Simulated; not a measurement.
# SiCl (doublet): one geometry, many settings

Aim: run SiCl (doublet) at one geometry under a spread of methods and options, and see what each costs and gives.

Computed with an electronic-structure code, Gaussian basis. Level: the settings change from run to run.

11 further runs of the same task are left out: 2 that didn't finish, 9 set aside as unsound or not needed. Runs told in other sessions of the task aren't counted.

**1. What is computed**

The geometry is a PBE0/def2-TZVP stationary point (not a proven minimum) of the parent state, kept for this charge and spin.

2 atoms, charge 0, spin multiplicity 2.

Atoms are counted from 1 here; the program's logs count them from 0.

Bond lengths: Si1–Cl2 2.058 Å.

**2. MRCISD+Q(7,6)/def2-SVP**

in.yaml reads:

```yaml
crystal:
  periodic: [false, false, false]
  atoms:
    - {symbol: Si, position_ang: [0.000000, 0.000000, 0.000000]}
    - {symbol: Cl, position_ang: [0.000000, 0.000000, 2.057900]}
basis:
  gaussian: {orbitals: def2-SVP}
magnetization: {spin_polarized: false, initial_magnetization: 1}
correlation: {method: fic_mrcisd_q, electrons: outside_noble_gas, active_space: {window: {electrons: 7, orbitals: 6}}}
```

Started as:

```sh
$ dft run in.yaml --threads 1 --pin off --events-out ev --progress --plain --max-ram 2393MiB
```

Log, cut to the lines that bear on the results:

```text
Functional definition: HF
  name "HF"
  cite "Fock, Z. Phys. 61, 126 (1930) doi:10.1007/BF01340294"
  parent pbe
[...]
326 factors; integrals over basis functions are off by at most 1.3e-3 eV
[...]
mean field -20358.87832436 eV, -748.1749786767 hartree, gradient 1.0e-6 eV, S^2 0.750000; 2 other end points of the search recorded, 0 dependent functions left out
reference -20358.87832436 eV, -748.1749786767 hartree; 16, 15 occupied and 20, 21 virtual orbitals, 326 factors
state -20359.67309825 eV, -748.2041860788 hartree
contracted CI cycle   1: correlation 0.00000000 eV, 0.0000000000 hartree, residual 1.88e1 eV
contracted CI cycle   2: correlation -4.81823504 eV, -0.1770668719 hartree, residual 2.80e0 eV
contracted CI cycle   3: correlation -4.94936822 eV, -0.1818859275 hartree, residual 7.11e-1 eV
contracted CI cycle   4: correlation -4.95799674 eV, -0.1822030194 hartree, residual 1.85e-1 eV
contracted CI cycle   5: correlation -4.95865003 eV, -0.1822270277 hartree, residual 5.64e-2 eV
contracted CI cycle   6: correlation -4.95871585 eV, -0.1822294464 hartree, residual 1.84e-2 eV
contracted CI cycle   7: correlation -4.95872237 eV, -0.1822296860 hartree, residual 6.35e-3 eV
contracted CI cycle   8: correlation -4.95872321 eV, -0.1822297167 hartree, residual 2.14e-3 eV
contracted CI cycle   9: correlation -4.95872329 eV, -0.1822297197 hartree, residual 6.95e-4 eV
state -20359.67309825 eV, -748.2041860788 hartree; corrected -20365.02628304 eV, -748.4009119910 hartree
state -20359.66727052 eV, -748.2039719136 hartree
contracted CI cycle   1: correlation 0.00000000 eV, 0.0000000000 hartree, residual 1.86e1 eV
contracted CI cycle   2: correlation -4.81893194 eV, -0.1770924825 hartree, residual 3.05e0 eV
contracted CI cycle   3: correlation -4.96829546 eV, -0.1825814904 hartree, residual 7.26e-1 eV
contracted CI cycle   4: correlation -4.97707734 eV, -0.1829042185 hartree, residual 1.70e-1 eV
contracted CI cycle   5: correlation -4.97762777 eV, -0.1829244467 hartree, residual 4.90e-2 eV
contracted CI cycle   6: correlation -4.97767687 eV, -0.1829262512 hartree, residual 1.58e-2 eV
contracted CI cycle   7: correlation -4.97768166 eV, -0.1829264271 hartree, residual 4.95e-3 eV
contracted CI cycle   8: correlation -4.97768214 eV, -0.1829264445 hartree, residual 1.62e-3 eV
contracted CI cycle   9: correlation -4.97768218 eV, -0.1829264463 hartree, residual 4.92e-4 eV
state -20359.66727052 eV, -748.2039719136 hartree; corrected -20365.05583000 eV, -748.4019978217 hartree
state -20359.66727052 eV, -748.2039719136 hartree; corrected -20365.05583000 eV, -748.4019978217 hartree
WARN: the results are in doubt because another end's mean lies 0.006 eV lower, and its corrected mean 0.030 eV higher
Total energy: -20365.05583000 eV, -748.4019978217 hartree
In doubt: another end's mean lies 0.006 eV lower, and its corrected mean 0.030 eV higher
```

Wall time 3.6 s (1 thread of Arm Neoverse V2, shared host).

From the report: 76 determinants; active occupations 1.99, 1.99, 1.94, 1.00, 0.06, 0.02. Mind the lines of doubt at the end of the log.

**3. BCCD(T) on UHF/6-31G**

in.yaml reads:

```yaml
crystal:
  periodic: [false, false, false]
  atoms:
    - {symbol: Si, position_ang: [0.000000, 0.000000, 0.000000]}
    - {symbol: Cl, position_ang: [0.000000, 0.000000, 2.057900]}
basis:
  gaussian: {orbitals: 6-31G}
magnetization: {spin_polarized: true, initial_magnetization: 1}
correlation: {method: bccd_t, electrons: all}
output: {forces: true}
```

Launched as before.

Log, cut to the lines that bear on the results:

```text
Functional definition: HF
  name "HF"
  cite "Fock, Z. Phys. 61, 126 (1930) doi:10.1007/BF01340294"
  parent pbe
[...]
280 factors; integrals over basis functions are off by at most 1.1e-4 eV
[...]
mean field -20363.32571044 eV, -748.3384171007 hartree, gradient 1.7e-6 eV, S^2 0.754539; 4 other end points of the search recorded, 0 dependent functions left out
reference -20363.32571044 eV, -748.3384171007 hartree; 16, 15 occupied and 10, 11 virtual orbitals, 280 factors
second order -2.04517126 eV of doubles, -0.00000000 eV of singles
cycle   1  -2.26105915 eV  change   -2.2e-1 eV  update   7.0e-2
[...]
cycle  12  -2.41702278 eV  change   -2.5e-7 eV  update   5.0e-7
perturbative correction -0.08167522 eV, -0.0030015089 hartree
[...]
Total energy: -20365.82440844 eV, -748.4302425586 hartree
Atom 0 at     0.000000     0.000000     0.000000 Å, force    -0.000000    -0.000000    -3.395404 eV/Å
Atom 1 at     0.000000     0.000000     2.057900 Å, force     0.000000    -0.000000     3.395404 eV/Å
Dipole moment:     0.000000     0.000000    -0.352134 e Å
```

Run time: 2.8 s. Hardware: 1 thread of Arm Neoverse V2, shared host.

From the report: ⟨S²⟩ of the determinant 0.755 (pure doublet: 0.75); correlation -2.4987 eV; largest double amplitude 0.08.

**4. CCSD on ROHF/cc-pVTZ-DK**

in.yaml reads:

```yaml
crystal:
  periodic: [false, false, false]
  atoms:
    - {symbol: Si, position_ang: [0.000000, 0.000000, 0.000000]}
    - {symbol: Cl, position_ang: [0.000000, 0.000000, 2.057900]}
basis:
  gaussian: {orbitals: cc-pVTZ-DK}
magnetization: {spin_polarized: false, initial_magnetization: 1}
correlation: {method: ccsd, electrons: outside_noble_gas}
output: {forces: true}
```

The command is unchanged.

Log, cut to the lines that bear on the results:

```text
Functional definition: HF
  name "HF"
  cite "Fock, Z. Phys. 61, 126 (1930) doi:10.1007/BF01340294"
  parent pbe
[...]
409 factors; integrals over basis functions are off by at most 9.2e-4 eV
[...]
mean field -20421.04000890 eV, -750.4593784491 hartree, gradient 3.0e-6 eV, S^2 0.750000; 2 other end points of the search recorded, 0 dependent functions left out
[...]
10 core orbitals not correlated: weight in the atoms' cores, before any rotation towards them, 1.000 or more for the frozen orbitals, at most 0.000 for the correlated occupied ones
reference -20421.04000890 eV, -750.4593784491 hartree; 6, 5 occupied and 52, 53 virtual orbitals, 409 factors
second order -7.20720273 eV of doubles, -0.07301498 eV of singles
cycle   1  -7.79654591 eV  change   -5.1e-1 eV  update   7.1e-2
[...]
cycle  12  -8.05917370 eV  change   -3.8e-8 eV  update   6.4e-7
[...]
Total energy: -20429.09918260 eV, -750.7555476198 hartree
Relativity: scalar
Atom 0 at     0.000000     0.000000     0.000000 Å, force    -0.000000     0.000000    -0.399826 eV/Å
Atom 1 at     0.000000     0.000000     2.057900 Å, force    -0.000000    -0.000000     0.399826 eV/Å
Dipole moment:    -0.000000    -0.000000    -0.172603 e Å
```

Wall time 6.5 s (1 thread of Arm Neoverse V2, shared host).

From the report: correlation -8.0592 eV; T1 0.020; largest double amplitude 0.08.

**5. CCSDT on ROHF/cc-pVDZ**

in.yaml reads:

```yaml
crystal:
  periodic: [false, false, false]
  atoms:
    - {symbol: Si, position_ang: [0.000000, 0.000000, 0.000000]}
    - {symbol: Cl, position_ang: [0.000000, 0.000000, 2.057900]}
basis:
  gaussian: {orbitals: cc-pVDZ}
magnetization: {spin_polarized: false, initial_magnetization: 1}
correlation: {method: ccsdt, electrons: outside_noble_gas, diis_vectors: 4}
scf: {lower_state_search: off}
output: {forces: true}
```

The command is unchanged.

Log, cut to the lines that bear on the results:

```text
Functional definition: HF
  name "HF"
  cite "Fock, Z. Phys. 61, 126 (1930) doi:10.1007/BF01340294"
  parent pbe
[...]
672 factors; integrals over basis functions are off by at most 1.2e-7 eV
[...]
mean field -20365.55075445 eV, -748.4201859598 hartree, gradient 1.4e-6 eV, S^2 0.750000; 0 other end points of the search recorded, 0 dependent functions left out
10 core orbitals not correlated: weight in the atoms' cores, before any rotation towards them, 1.000 or more for the frozen orbitals, at most 0.000 for the correlated occupied ones
reference -20365.55075445 eV, -748.4201859598 hartree; 6, 5 occupied and 20, 21 virtual orbitals, 672 factors
second order -5.31280588 eV of doubles, -0.06565876 eV of singles
cycle   1  -5.87364737 eV  change   -4.9e-1 eV  update   8.0e-2
[...]
cycle  17  -6.28028398 eV  change    2.7e-7 eV  update   9.4e-7
[...]
Total energy: -20371.83103842 eV, -748.6509821390 hartree
Atom 0 at     0.000000     0.000000     0.000000 Å, force     0.000000    -0.000000    -0.984239 eV/Å
Atom 1 at     0.000000     0.000000     2.057900 Å, force     0.000000     0.000000     0.984239 eV/Å
Dipole moment:     0.000000    -0.000000    -0.165016 e Å
Checks for a lower state left out: starts, cluster_reference, orbital_swaps, neighbouring_geometries, increment
```

Wall time 20 s (1 thread of Arm Neoverse V2, shared host); peak memory 0.37 GiB.

From the report: correlation -6.2803 eV; T1 0.020; largest double amplitude 0.09.

**6. All runs side by side**

 † marks a result that the program doubts.

```
                   level         correlated  functions  energy (eV)   time
MRCISD+Q(7,6)/def2-SVP †  outside noble gas         36  -20365.0558  3.6 s
    BCCD(T) on UHF/6-31G                all         26  -20365.8244  2.8 s
 CCSD on ROHF/cc-pVTZ-DK  outside noble gas         68  -20429.0992  6.5 s
   CCSDT on ROHF/cc-pVDZ  outside noble gas         36  -20371.8310   20 s
```

**7. Results**

| quantity | value |
| --- | --- |
| runs | 4 |
| quickest | BCCD(T) on UHF/6-31G, 2.8 s |
| slowest | CCSDT on ROHF/cc-pVDZ, 20 s |

In words: Total energies in different bases, with other cores or another treatment of relativity can't be set against each other. CCSDT on ROHF/cc-pVDZ took 7 times as long as BCCD(T) on UHF/6-31G; the jobs differ in more than the method.
